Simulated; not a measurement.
# SiNH (triplet): B3LYP, wB97M-V over a scan of the distance Si1–N2, 6-31G

How well do these functionals follow the top wave-function level for SiNH (triplet) over a scan of the distance Si1–N2?

The runs use an electronic-structure code, Gaussian basis; 6-31G, all electrons in the functionals.

To be run: B3LYP, wB97M-V, at 1.297 Å; 1.498 Å; 1.651 Å; 1.782 Å; 2.000 Å; 2.259 Å; 2.655 Å; 3.083 Å; 3.634 Å; 4.452 Å; 5.627 Å.

3 further runs of the same task are left out: 2 for a known fault of the program, 1 that didn't finish.

### 1 The system

The geometry derives from a PBE0/def2-TZVP stationary point (not a proven minimum). One bond is set to the value named and the two fragments are kept rigid.

3 atoms, charge 0, spin multiplicity 3.

Atoms are counted from 1 here; the program's logs count them from 0.

Bond lengths: Si1–N2 1.651 Å, Si1–H3 1.520 Å. Angles: N2–Si1–H3 110.7°.

No dispersion term is added; wB97M-V holds VV10 nonlocal correlation. B3LYP takes the VWN-RPA correlation.

The geometry shown and the zero of energy belong to the point 1.651 Å. The yardstick, FCI, and other wave-function levels (R restricted, U unrestricted, valence and pair active spaces) come from earlier runs.

### 2 B3LYP, 1.297 Å

Input file in.yaml:

```yaml
crystal:
  periodic: [false, false, false]
  atoms:
    - {symbol: Si, position_ang: [0.000000, -0.082516, 0.401888]}
    - {symbol: N, position_ang: [0.000000, 0.074535, -0.885569]}
    - {symbol: H, position_ang: [0.000000, 1.263494, 1.107876]}
basis:
  gaussian: {orbitals: 6-31G}
magnetization: {spin_polarized: true, initial_magnetization: 2}
hamiltonian: {xc: {name: B3LYP}}
```

Run with:

```sh
$ dft run in.yaml --threads 1 --pin off --events-out ev --progress --plain --max-ram 4096MiB --backend cpu
```

The program printed:

```text
Functional definition: B3LYP
  name "B3LYP"
  cite "Stephens, Devlin, Chabalowski & Frisch, J. Phys. Chem. 98, 11623 (1994) doi:10.1021/j100096a001"
  cite "Becke, Phys. Rev. A 38, 3098 (1988) doi:10.1103/PhysRevA.38.3098"
  cite "Lee, Yang & Parr, Phys. Rev. B 37, 785 (1988) doi:10.1103/PhysRevB.37.785"
  cite "Vosko, Wilk & Nusair, Can. J. Phys. 58, 1200 (1980) doi:10.1139/p80-159"
  parameter a0 = 0.2
  parameter ax = 0.72
  parameter ac = 0.81
  exchange = (1 - a0 - ax)*slater_x + ax*b88_x + a0*exact_x
  correlation = (1 - ac)*vwn_rpa_c + ac*lyp_c
307 factors; integrals over basis functions are off by at most 2.0e-4 eV
mean field evaluation 1: about -9359.7252 eV, gradient 5.2e1 eV
mean field evaluation 2: about -9281.6901 eV, gradient 1.1e2 eV
mean field evaluation 4: about -9372.5026 eV, gradient 5.0e0 eV
mean field evaluation 8: about -9372.7111 eV, gradient 6.8e-1 eV
mean field evaluation 16: about -9372.7165 eV, gradient 1.5e-3 eV
mean field -9372.71648273 eV, -344.4409776850 hartree, gradient 6.9e-5 eV, S^2 2.012423; 3 other end points of the search recorded, 0 dependent functions left out
reference -9372.71665493 eV, -344.4409840130 hartree; 12, 10 occupied and 12, 14 virtual orbitals, 307 factors
Total energy: -9372.71665493 eV, -344.4409840130 hartree
```

It took 0.82 s on 1 thread of AMD EPYC 7R13, shared host.

From the report: ⟨S²⟩ of the determinant 2.012 (pure triplet: 2.00).

### 3 B3LYP, 1.498 Å

Input file in.yaml:

```yaml
crystal:
  periodic: [false, false, false]
  atoms:
    - {symbol: Si, position_ang: [0.000000, -0.090426, 0.466728]}
    - {symbol: N, position_ang: [0.000000, 0.090964, -1.020249]}
    - {symbol: H, position_ang: [0.000000, 1.255584, 1.172716]}
basis:
  gaussian: {orbitals: 6-31G}
magnetization: {spin_polarized: true, initial_magnetization: 2}
hamiltonian: {xc: {name: B3LYP}}
```

The command is unchanged.

The program printed, cut to the lines that bear on the results:

```text
Functional definition: B3LYP
  name "B3LYP"
  cite "Stephens, Devlin, Chabalowski & Frisch, J. Phys. Chem. 98, 11623 (1994) doi:10.1021/j100096a001"
  cite "Becke, Phys. Rev. A 38, 3098 (1988) doi:10.1103/PhysRevA.38.3098"
  cite "Lee, Yang & Parr, Phys. Rev. B 37, 785 (1988) doi:10.1103/PhysRevB.37.785"
  cite "Vosko, Wilk & Nusair, Can. J. Phys. 58, 1200 (1980) doi:10.1139/p80-159"
[...]
305 factors; integrals over basis functions are off by at most 2.0e-4 eV
[...]
mean field -9376.91185384 eV, -344.5951547296 hartree, gradient 1.5e-5 eV, S^2 2.015209; 3 other end points of the search recorded, 0 dependent functions left out
reference -9376.91202759 eV, -344.5951611147 hartree; 12, 10 occupied and 12, 14 virtual orbitals, 305 factors
Total energy: -9376.91202759 eV, -344.5951611147 hartree
```

It took 0.79 s on 1 thread of AMD EPYC 7R13, shared host.

From the report: ⟨S²⟩ of the determinant 2.015 (pure triplet: 2.00).

### 4 B3LYP, 1.651 Å

Input file in.yaml:

```yaml
crystal:
  periodic: [false, false, false]
  atoms:
    - {symbol: Si, position_ang: [0.000000, -0.096456, 0.516159]}
    - {symbol: N, position_ang: [0.000000, 0.103488, -1.122923]}
    - {symbol: H, position_ang: [0.000000, 1.249554, 1.222147]}
basis:
  gaussian: {orbitals: 6-31G}
magnetization: {spin_polarized: true, initial_magnetization: 2}
hamiltonian: {xc: {name: B3LYP}}
```

Same command.

The program printed, cut to the lines that bear on the results:

```text
Functional definition: B3LYP
  name "B3LYP"
  cite "Stephens, Devlin, Chabalowski & Frisch, J. Phys. Chem. 98, 11623 (1994) doi:10.1021/j100096a001"
  cite "Becke, Phys. Rev. A 38, 3098 (1988) doi:10.1103/PhysRevA.38.3098"
  cite "Lee, Yang & Parr, Phys. Rev. B 37, 785 (1988) doi:10.1103/PhysRevB.37.785"
  cite "Vosko, Wilk & Nusair, Can. J. Phys. 58, 1200 (1980) doi:10.1139/p80-159"
[...]
304 factors; integrals over basis functions are off by at most 2.1e-4 eV
[...]
mean field -9377.89824245 eV, -344.6314038423 hartree, gradient 1.5e-5 eV, S^2 2.025631; 3 other end points of the search recorded, 0 dependent functions left out
reference -9377.89841522 eV, -344.6314101915 hartree; 12, 10 occupied and 12, 14 virtual orbitals, 304 factors
Total energy: -9377.89841522 eV, -344.6314101915 hartree
```

Run time: 0.9 s. Hardware: 1 thread of AMD EPYC 7R13, shared host.

From the report: ⟨S²⟩ of the determinant 2.026 (pure triplet: 2.00).

### 5 B3LYP, 1.782 Å

Input file in.yaml:

```yaml
crystal:
  periodic: [false, false, false]
  atoms:
    - {symbol: Si, position_ang: [0.000000, -0.101602, 0.558344]}
    - {symbol: N, position_ang: [0.000000, 0.114177, -1.210544]}
    - {symbol: H, position_ang: [0.000000, 1.244408, 1.264332]}
basis:
  gaussian: {orbitals: 6-31G}
magnetization: {spin_polarized: true, initial_magnetization: 2}
hamiltonian: {xc: {name: B3LYP}}
```

Same command.

The program printed, cut to the lines that bear on the results:

```text
Functional definition: B3LYP
  name "B3LYP"
  cite "Stephens, Devlin, Chabalowski & Frisch, J. Phys. Chem. 98, 11623 (1994) doi:10.1021/j100096a001"
  cite "Becke, Phys. Rev. A 38, 3098 (1988) doi:10.1103/PhysRevA.38.3098"
  cite "Lee, Yang & Parr, Phys. Rev. B 37, 785 (1988) doi:10.1103/PhysRevB.37.785"
  cite "Vosko, Wilk & Nusair, Can. J. Phys. 58, 1200 (1980) doi:10.1139/p80-159"
[...]
304 factors; integrals over basis functions are off by at most 2.1e-4 eV
[...]
mean field -9378.01937301 eV, -344.6358553084 hartree, gradient 9.5e-6 eV, S^2 2.061306; 3 other end points of the search recorded, 0 dependent functions left out
reference -9378.01954427 eV, -344.6358616020 hartree; 12, 10 occupied and 12, 14 virtual orbitals, 304 factors
Total energy: -9378.01954427 eV, -344.6358616020 hartree
```

Run time: 1 s. Hardware: 1 thread of AMD EPYC 7R13, shared host.

From the report: ⟨S²⟩ of the determinant 2.061 (pure triplet: 2.00).

From 1.651 Å: -11.7 kJ/mol.

### 6 B3LYP, 2.000 Å

Input file in.yaml:

```yaml
crystal:
  periodic: [false, false, false]
  atoms:
    - {symbol: Si, position_ang: [0.000000, -0.110180, 0.628668]}
    - {symbol: N, position_ang: [0.000000, 0.131995, -1.356616]}
    - {symbol: H, position_ang: [0.000000, 1.235830, 1.334656]}
basis:
  gaussian: {orbitals: 6-31G}
magnetization: {spin_polarized: true, initial_magnetization: 2}
hamiltonian: {xc: {name: B3LYP}}
```

The command is unchanged.

The program printed, cut to the lines that bear on the results:

```text
Functional definition: B3LYP
  name "B3LYP"
  cite "Stephens, Devlin, Chabalowski & Frisch, J. Phys. Chem. 98, 11623 (1994) doi:10.1021/j100096a001"
  cite "Becke, Phys. Rev. A 38, 3098 (1988) doi:10.1103/PhysRevA.38.3098"
  cite "Lee, Yang & Parr, Phys. Rev. B 37, 785 (1988) doi:10.1103/PhysRevB.37.785"
  cite "Vosko, Wilk & Nusair, Can. J. Phys. 58, 1200 (1980) doi:10.1139/p80-159"
[...]
304 factors; integrals over basis functions are off by at most 2.1e-4 eV
[...]
mean field -9377.79567321 eV, -344.6276344921 hartree, gradient 5.7e-6 eV, S^2 2.084335; 8 other end points of the search recorded, 0 dependent functions left out
reference -9377.79585114 eV, -344.6276410309 hartree; 12, 10 occupied and 12, 14 virtual orbitals, 304 factors
Total energy: -9377.79585114 eV, -344.6276410309 hartree
```

Wall time 2 s (1 thread of AMD EPYC 7R13, shared host).

From the report: ⟨S²⟩ of the determinant 2.084 (pure triplet: 2.00).

From 1.651 Å: +9.9 kJ/mol.

### 7 B3LYP, 2.259 Å

Input file in.yaml:

```yaml
crystal:
  periodic: [false, false, false]
  atoms:
    - {symbol: Si, position_ang: [0.000000, -0.120372, 0.712219]}
    - {symbol: N, position_ang: [0.000000, 0.153165, -1.530159]}
    - {symbol: H, position_ang: [0.000000, 1.225638, 1.418207]}
basis:
  gaussian: {orbitals: 6-31G}
magnetization: {spin_polarized: true, initial_magnetization: 2}
hamiltonian: {xc: {name: B3LYP}}
```

Same command.

The program printed, cut to the lines that bear on the results:

```text
Functional definition: B3LYP
  name "B3LYP"
  cite "Stephens, Devlin, Chabalowski & Frisch, J. Phys. Chem. 98, 11623 (1994) doi:10.1021/j100096a001"
  cite "Becke, Phys. Rev. A 38, 3098 (1988) doi:10.1103/PhysRevA.38.3098"
  cite "Lee, Yang & Parr, Phys. Rev. B 37, 785 (1988) doi:10.1103/PhysRevB.37.785"
  cite "Vosko, Wilk & Nusair, Can. J. Phys. 58, 1200 (1980) doi:10.1139/p80-159"
[...]
304 factors; integrals over basis functions are off by at most 2.1e-4 eV
[...]
mean field -9377.32139579 eV, -344.6102051184 hartree, gradient 1.9e-6 eV, S^2 2.039583; 2 other end points of the search recorded, 0 dependent functions left out
reference -9377.32157269 eV, -344.6102116196 hartree; 12, 10 occupied and 12, 14 virtual orbitals, 304 factors
Total energy: -9377.32157269 eV, -344.6102116196 hartree
```

Run time: 1 s. Hardware: 1 thread of AMD EPYC 7R13, shared host.

From the report: ⟨S²⟩ of the determinant 2.040 (pure triplet: 2.00).

From 1.651 Å: +55.7 kJ/mol.

### 8 B3LYP, 2.655 Å

Input file in.yaml:

```yaml
crystal:
  periodic: [false, false, false]
  atoms:
    - {symbol: Si, position_ang: [0.000000, -0.135955, 0.839964]}
    - {symbol: N, position_ang: [0.000000, 0.185533, -1.795500]}
    - {symbol: H, position_ang: [0.000000, 1.210055, 1.545952]}
basis:
  gaussian: {orbitals: 6-31G}
magnetization: {spin_polarized: true, initial_magnetization: 2}
hamiltonian: {xc: {name: B3LYP}}
```

Same command.

The program printed, cut to the lines that bear on the results:

```text
Functional definition: B3LYP
  name "B3LYP"
  cite "Stephens, Devlin, Chabalowski & Frisch, J. Phys. Chem. 98, 11623 (1994) doi:10.1021/j100096a001"
  cite "Becke, Phys. Rev. A 38, 3098 (1988) doi:10.1103/PhysRevA.38.3098"
  cite "Lee, Yang & Parr, Phys. Rev. B 37, 785 (1988) doi:10.1103/PhysRevB.37.785"
  cite "Vosko, Wilk & Nusair, Can. J. Phys. 58, 1200 (1980) doi:10.1139/p80-159"
[...]
304 factors; integrals over basis functions are off by at most 2.1e-4 eV
[...]
mean field -9376.61185565 eV, -344.5841299994 hartree, gradient 8.8e-6 eV, S^2 2.342863; 5 other end points of the search recorded, 0 dependent functions left out
reference -9376.61203630 eV, -344.5841366381 hartree; 12, 10 occupied and 12, 14 virtual orbitals, 304 factors
Total energy: -9376.61203630 eV, -344.5841366381 hartree
```

It took 1.5 s on 1 thread of AMD EPYC 7R13, shared host.

From the report: ⟨S²⟩ of the determinant 2.343 (pure triplet: 2.00).

From 1.651 Å: +124.1 kJ/mol.

### 9 B3LYP, 3.083 Å

Input file in.yaml:

```yaml
crystal:
  periodic: [false, false, false]
  atoms:
    - {symbol: Si, position_ang: [0.000000, -0.152797, 0.978032]}
    - {symbol: N, position_ang: [0.000000, 0.220516, -2.082283]}
    - {symbol: H, position_ang: [0.000000, 1.193213, 1.684020]}
basis:
  gaussian: {orbitals: 6-31G}
magnetization: {spin_polarized: true, initial_magnetization: 2}
hamiltonian: {xc: {name: B3LYP}}
```

Same command.

The program printed, cut to the lines that bear on the results:

```text
Functional definition: B3LYP
  name "B3LYP"
  cite "Stephens, Devlin, Chabalowski & Frisch, J. Phys. Chem. 98, 11623 (1994) doi:10.1021/j100096a001"
  cite "Becke, Phys. Rev. A 38, 3098 (1988) doi:10.1103/PhysRevA.38.3098"
  cite "Lee, Yang & Parr, Phys. Rev. B 37, 785 (1988) doi:10.1103/PhysRevB.37.785"
  cite "Vosko, Wilk & Nusair, Can. J. Phys. 58, 1200 (1980) doi:10.1139/p80-159"
[...]
304 factors; integrals over basis functions are off by at most 2.1e-4 eV
[...]
mean field -9376.23075869 eV, -344.5701249444 hartree, gradient 1.1e-6 eV, S^2 2.710961; 6 other end points of the search recorded, 0 dependent functions left out
reference -9376.23094620 eV, -344.5701318354 hartree; 12, 10 occupied and 12, 14 virtual orbitals, 304 factors
Total energy: -9376.23094620 eV, -344.5701318354 hartree
```

It took 1.7 s on 1 thread of AMD EPYC 7R13, shared host.

From the report: ⟨S²⟩ of the determinant 2.711 (pure triplet: 2.00). The determinant is far from a pure spin state, so its energy mixes those of several spin states (harmless only where they are near-degenerate, as at dissociation).

From 1.651 Å: +160.9 kJ/mol.

### 10 B3LYP, 3.634 Å

Input file in.yaml:

```yaml
crystal:
  periodic: [false, false, false]
  atoms:
    - {symbol: Si, position_ang: [0.000000, -0.174480, 1.155779]}
    - {symbol: N, position_ang: [0.000000, 0.265553, -2.451482]}
    - {symbol: H, position_ang: [0.000000, 1.171530, 1.861767]}
basis:
  gaussian: {orbitals: 6-31G}
magnetization: {spin_polarized: true, initial_magnetization: 2}
hamiltonian: {xc: {name: B3LYP}}
```

Same command.

The program printed, cut to the lines that bear on the results:

```text
Functional definition: B3LYP
  name "B3LYP"
  cite "Stephens, Devlin, Chabalowski & Frisch, J. Phys. Chem. 98, 11623 (1994) doi:10.1021/j100096a001"
  cite "Becke, Phys. Rev. A 38, 3098 (1988) doi:10.1103/PhysRevA.38.3098"
  cite "Lee, Yang & Parr, Phys. Rev. B 37, 785 (1988) doi:10.1103/PhysRevB.37.785"
  cite "Vosko, Wilk & Nusair, Can. J. Phys. 58, 1200 (1980) doi:10.1139/p80-159"
[...]
304 factors; integrals over basis functions are off by at most 2.1e-4 eV
[...]
mean field -9376.03445843 eV, -344.5629110428 hartree, gradient 3.0e-6 eV, S^2 2.904359; 6 other end points of the search recorded, 0 dependent functions left out
reference -9376.03464657 eV, -344.5629179570 hartree; 12, 10 occupied and 12, 14 virtual orbitals, 304 factors
Total energy: -9376.03464657 eV, -344.5629179570 hartree
```

It took 1.7 s on 1 thread of AMD EPYC 7R13, shared host.

From the report: ⟨S²⟩ of the determinant 2.904 (pure triplet: 2.00). The determinant is far from a pure spin state, so its energy mixes those of several spin states (harmless only where they are near-degenerate, as at dissociation).

From 1.651 Å: +179.8 kJ/mol.

### 11 B3LYP, 4.452 Å

Input file in.yaml:

```yaml
crystal:
  periodic: [false, false, false]
  atoms:
    - {symbol: Si, position_ang: [0.000000, -0.206669, 1.419656]}
    - {symbol: N, position_ang: [0.000000, 0.332414, -2.999585]}
    - {symbol: H, position_ang: [0.000000, 1.139341, 2.125644]}
basis:
  gaussian: {orbitals: 6-31G}
magnetization: {spin_polarized: true, initial_magnetization: 2}
hamiltonian: {xc: {name: B3LYP}}
```

The command is unchanged.

The program printed, cut to the lines that bear on the results:

```text
Functional definition: B3LYP
  name "B3LYP"
  cite "Stephens, Devlin, Chabalowski & Frisch, J. Phys. Chem. 98, 11623 (1994) doi:10.1021/j100096a001"
  cite "Becke, Phys. Rev. A 38, 3098 (1988) doi:10.1103/PhysRevA.38.3098"
  cite "Lee, Yang & Parr, Phys. Rev. B 37, 785 (1988) doi:10.1103/PhysRevB.37.785"
  cite "Vosko, Wilk & Nusair, Can. J. Phys. 58, 1200 (1980) doi:10.1139/p80-159"
[...]
304 factors; integrals over basis functions are off by at most 2.8e-4 eV
[...]
mean field -9375.94087490 eV, -344.5594719116 hartree, gradient 4.0e-6 eV, S^2 2.986411; 7 other end points of the search recorded, 0 dependent functions left out
reference -9375.94108178 eV, -344.5594795144 hartree; 12, 10 occupied and 12, 14 virtual orbitals, 304 factors
Total energy: -9375.94108178 eV, -344.5594795144 hartree
```

It took 1.9 s on 1 thread of AMD EPYC 7R13, shared host.

From the report: ⟨S²⟩ of the determinant 2.986 (pure triplet: 2.00). The determinant is far from a pure spin state, so its energy mixes those of several spin states (harmless only where they are near-degenerate, as at dissociation).

From 1.651 Å: +188.9 kJ/mol.

### 12 B3LYP, 5.627 Å

Input file in.yaml:

```yaml
crystal:
  periodic: [false, false, false]
  atoms:
    - {symbol: Si, position_ang: [0.000000, -0.675790, 1.626536]}
    - {symbol: N, position_ang: [0.000000, 0.005571, -3.959060]}
    - {symbol: H, position_ang: [0.000000, 0.670220, 2.332524]}
basis:
  gaussian: {orbitals: 6-31G}
magnetization: {spin_polarized: true, initial_magnetization: 2}
hamiltonian: {xc: {name: B3LYP}}
```

Launched as before.

The program printed, cut to the lines that bear on the results:

```text
Functional definition: B3LYP
  name "B3LYP"
  cite "Stephens, Devlin, Chabalowski & Frisch, J. Phys. Chem. 98, 11623 (1994) doi:10.1021/j100096a001"
  cite "Becke, Phys. Rev. A 38, 3098 (1988) doi:10.1103/PhysRevA.38.3098"
  cite "Lee, Yang & Parr, Phys. Rev. B 37, 785 (1988) doi:10.1103/PhysRevB.37.785"
  cite "Vosko, Wilk & Nusair, Can. J. Phys. 58, 1200 (1980) doi:10.1139/p80-159"
[...]
304 factors; integrals over basis functions are off by at most 2.1e-4 eV
[...]
mean field -9375.91809794 eV, -344.5586348737 hartree, gradient 5.9e-6 eV, S^2 3.002249; 6 other end points of the search recorded, 0 dependent functions left out
reference -9375.91831916 eV, -344.5586430035 hartree; 12, 10 occupied and 12, 14 virtual orbitals, 304 factors
Total energy: -9375.91831916 eV, -344.5586430035 hartree
```

Run time: 2.8 s. Hardware: 1 thread of AMD EPYC 7R13, shared host.

From the report: ⟨S²⟩ of the determinant 3.002 (pure triplet: 2.00). The determinant is far from a pure spin state, so its energy mixes those of several spin states (harmless only where they are near-degenerate, as at dissociation).

From 1.651 Å: +191.1 kJ/mol.

### 13 wB97M-V, 1.297 Å

Input file in.yaml:

```yaml
crystal:
  periodic: [false, false, false]
  atoms:
    - {symbol: Si, position_ang: [0.000000, -0.082516, 0.401888]}
    - {symbol: N, position_ang: [0.000000, 0.074535, -0.885569]}
    - {symbol: H, position_ang: [0.000000, 1.263494, 1.107876]}
basis:
  gaussian: {orbitals: 6-31G}
magnetization: {spin_polarized: true, initial_magnetization: 2}
hamiltonian: {xc: {name: wB97M-V}}
output: {orbitals: {seedname: orbitals}}
```

Same command.

The program printed, cut to the lines that bear on the results:

```text
Functional definition: wB97M-V
  name "wB97M-V"
  cite "Mardirossian & Head-Gordon, J. Chem. Phys. 144, 214110 (2016) doi:10.1063/1.4952647"
  cite "Becke, J. Chem. Phys. 107, 8554 (1997) doi:10.1063/1.475007"
  cite "Vydrov & Van Voorhis, J. Chem. Phys. 133, 244103 (2010) doi:10.1063/1.3521275"
  # Of w^i u^j: cxij and so on, Table III.
[...]
  gx(w, u) = 1 - cx + cx01*u + cx10*w
  gss(w, u) = css00 + css04*u^4 + css10*w + css20*w^2 + css43*w^4*u^3
  gos(w, u) = cos00 + cos10*w + (cos20 + cos21*u)*w^2 + (cos60 + cos61*u)*w^6
[...]
      + integral(e_c_pw_mod_opposite_spin*gos(b97_w_opposite, b97_u_opposite)) + vv10(b, c)
307 factors; integrals over basis functions are off by at most 2.0e-4 eV
116 factors; integrals over basis functions are off by at most 4.8e-6 eV
[...]
mean field -9370.98337265 eV, -344.3772870642 hartree, gradient 6.9e-5 eV, S^2 2.013538; 3 other end points of the search recorded, 0 dependent functions left out
reference -9370.98340259 eV, -344.3772881646 hartree; 12, 10 occupied and 12, 14 virtual orbitals, 307 factors
Total energy: -9370.98340259 eV, -344.3772881646 hartree
```

Wall time 2.8 s (1 thread of AMD EPYC 7R13, shared host).

From the report: ⟨S²⟩ of the determinant 2.014 (pure triplet: 2.00).

### 14 wB97M-V, 1.498 Å

Input file in.yaml:

```yaml
crystal:
  periodic: [false, false, false]
  atoms:
    - {symbol: Si, position_ang: [0.000000, -0.090426, 0.466728]}
    - {symbol: N, position_ang: [0.000000, 0.090964, -1.020249]}
    - {symbol: H, position_ang: [0.000000, 1.255584, 1.172716]}
basis:
  gaussian: {orbitals: 6-31G}
magnetization: {spin_polarized: true, initial_magnetization: 2}
hamiltonian: {xc: {name: wB97M-V}}
output: {orbitals: {seedname: orbitals}}
```

Launched as before.

The program printed, cut to the lines that bear on the results:

```text
Functional definition: wB97M-V
  name "wB97M-V"
  cite "Mardirossian & Head-Gordon, J. Chem. Phys. 144, 214110 (2016) doi:10.1063/1.4952647"
  cite "Becke, J. Chem. Phys. 107, 8554 (1997) doi:10.1063/1.475007"
  cite "Vydrov & Van Voorhis, J. Chem. Phys. 133, 244103 (2010) doi:10.1063/1.3521275"
  # Of w^i u^j: cxij and so on, Table III.
[...]
  gx(w, u) = 1 - cx + cx01*u + cx10*w
  gss(w, u) = css00 + css04*u^4 + css10*w + css20*w^2 + css43*w^4*u^3
  gos(w, u) = cos00 + cos10*w + (cos20 + cos21*u)*w^2 + (cos60 + cos61*u)*w^6
[...]
      + integral(e_c_pw_mod_opposite_spin*gos(b97_w_opposite, b97_u_opposite)) + vv10(b, c)
305 factors; integrals over basis functions are off by at most 2.0e-4 eV
116 factors; integrals over basis functions are off by at most 5.0e-6 eV
[...]
mean field -9375.14461458 eV, -344.5302098847 hartree, gradient 1.8e-5 eV, S^2 2.017554; 3 other end points of the search recorded, 0 dependent functions left out
reference -9375.14464475 eV, -344.5302109932 hartree; 12, 10 occupied and 12, 14 virtual orbitals, 305 factors
Total energy: -9375.14464475 eV, -344.5302109932 hartree
```

Wall time 3.4 s (1 thread of AMD EPYC 7R13, shared host).

From the report: ⟨S²⟩ of the determinant 2.018 (pure triplet: 2.00).

(Continued in part 2 of 2.)
